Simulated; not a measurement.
## Data sheet: CdSe (DFT)

CdSe:
```xyz
2
Lattice="0.0000 3.0037 3.0037 3.0037 0.0000 3.0037 3.0037 3.0037 0.0000" Properties=species:S:1:pos:R:3 pbc="T T T"
Se     4.5056     4.5056     4.5056
Cd     0.0000     0.0000     0.0000
```

Space group F-43m (No. 216), zinc blende; conventional cell a = b = c = 6.0075 Å, α = β = γ = 90.00°.

Method: LDA (plane waves, PAW). Structure relaxed to zero pressure with the same functional. Other levels are named where they apply.

### Cell and energy

```
Quantity                                                      Result
-----------------------------------------------------  -------------
Volume per atom                                             27.10 Å³
Density                                                   5.86 g/cm³
Formation energy from the elements (no fitted shifts)  -0.54 eV/atom
```

### Electronic structure

```
Property                                                                                             Value
--------------------------------------------  ------------------------------------------------------------
Band gap                                                                                  0.40 eV (direct)
Valence-band maximum                                                                                  at Γ
Conduction-band minimum                                                                               at Γ
Electron effective mass                                                               0.040 mₑ (isotropic)
Hole effective mass, band 1 of 3 at the edge       0.62 along [100], 2.9 along [110], 1.3 along [111] (mₑ)
Hole effective mass, band 2 of 3 at the edge      0.62 along [100], 0.62 along [110], 1.3 along [111] (mₑ)
Hole effective mass, band 3 of 3 at the edge  0.041 along [100], 0.039 along [110], 0.038 along [111] (mₑ)
```

### Mechanics

```
Quantity                                                                                      Value
-----------------------------------------------------------  --------------------------------------
Bulk modulus (Birch–Murnaghan fit)                                                         57.9 GPa
Pressure derivative B′                                                                          4.7
Elastic constants (relaxed ions, GPa)                            C11 = 70.4, C12 = 51.8, C44 = 24.1
Mechanical stability                                         stable (all eigenvalues of C positive)
Hill bulk and shear moduli                                                        58.0 and 16.5 GPa
Young's modulus                                                                            45.2 GPa
Poisson's ratio                                                                                0.37
Debye temperature from the elastic constants                                                  187 K
Piezoelectric stress constants (proper, relaxed ions, C/m²)                 e14 = e25 = e36 = -0.16
```

### Dielectric response

```
Property                                                                 Value
--------------------------------------------------------  --------------------
Electronic dielectric constant ε∞ (DFPT)                                  8.64
Static dielectric constant ε0 (ions relaxed, cell fixed)                  11.8
Born charges (a third of the trace)                       Se -2.21, Cd +2.21 e
```

### Phonons

```
Quantity                                                                   Value
--------------------------------------------------  ----------------------------
Highest zone-centre frequency (without LO–TO term)                     175 cm^-1
Zone-centre stability                                     no imaginary mode at Γ
Dynamical stability on the path                     stable (no imaginary branch)
Zero-point energy                                                  23.7 meV/atom
Vibrational entropy at 300 K                             42.5 J/(K·mol of atoms)
```

Measured values beside these (the calculation is for a static lattice, so differences also hold thermal and zero-point effects unless the basis says static lattice):

```tsv
quantity	measured	LDA	basis and source
gap (eV)	1.77	0.40 (no spin–orbit coupling)	0 K or low temperature; as given in arXiv:1206.3780
a (Å)	6.077	6.007	room temperature; as given in arXiv:1206.3780
```

Symmetry was held in the LDA relaxation. Signs of piezoelectric constants follow the polarity of the cell as given. The references are the lowest solids computed at this level, not always the standard phases. Spin–orbit coupling is left out wherever it is not named.

Potentials: the later of the program's two PAW sets.
